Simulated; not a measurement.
# CdF2: computed property card

CdF₂:
```cif
data_CdF2
_chemical_formula_sum 'Cd1 F2'
_space_group_name_H-M_alt 'P 1'
_space_group_IT_number 1
_cell_length_a 3.83085
_cell_length_b 3.83085
_cell_length_c 3.83085
_cell_angle_alpha 60.000
_cell_angle_beta 60.000
_cell_angle_gamma 60.000
loop_
_space_group_symop_operation_xyz
  'x, y, z'
loop_
_atom_site_label
_atom_site_type_symbol
_atom_site_fract_x
_atom_site_fract_y
_atom_site_fract_z
_atom_site_occupancy
Cd1 Cd 0.00000 0.00000 0.00000 1
F1 F 0.25000 0.25000 0.25000 1
F2 F 0.75000 0.75000 0.75000 1
```

Space group Fm-3m (No. 225), fluorite; conventional cell a = 5.4176 Å, b = 5.4176 Å, c = 5.4176 Å, α = 90.00°, β = 90.00°, γ = 90.00°.

Method: HSE06 (plane waves, PAW). Geometry: relaxed at this level of theory. Other levels are named where they apply.

Cell and energy:

| Quantity | Value |
|---|---|
| Volume per atom | 13.25 Å³ |
| Density | 6.28 g/cm³ |

Electronic structure:

| Item | Result |
|---|---|
| Band gap | 5.14 eV (indirect) |
| Valence-band maximum | at W |
| Conduction-band minimum | at Γ |
| Smallest direct gap on the standard path | 5.75 eV |
| Gap with spin–orbit coupling | 5.14 eV (at the special points and the edges found without it) |

Mechanics:

| Item | Result |
|---|---|
| Bulk modulus (Birch–Murnaghan fit) | 103 GPa |
| Pressure derivative B′ | 4.8 |

Charges:

| Property | Value |
|---|---|
| Bader charges | Cd +1.56, F -0.78 e |

Measured values beside these (the calculation is for a static lattice, so differences also hold thermal and zero-point effects unless the basis says static lattice):

| quantity | measured | HSE06 | basis and source |
|---|---|---|---|
| gap (eV) | 7.80 | 5.14 (5.14 with spin–orbit coupling) | indirect W–Γ; temperature not stated; as given in Giancarlo Cappellini, Jürgen Furthmüller, Emiliano Cadelano et al., Physical Review B (2013), arXiv:1302.2571 |

The cell was relaxed with HSE06 under the symmetry of its start. The hybrid was solved on a coarse mesh, the path and, where they were found, the r²SCAN edge points; its band edges are the extreme levels among these. Scalar-relativistic: spin–orbit coupling is off unless named, which matters more the heavier the elements.

Potentials: the later of the program's two PAW sets.
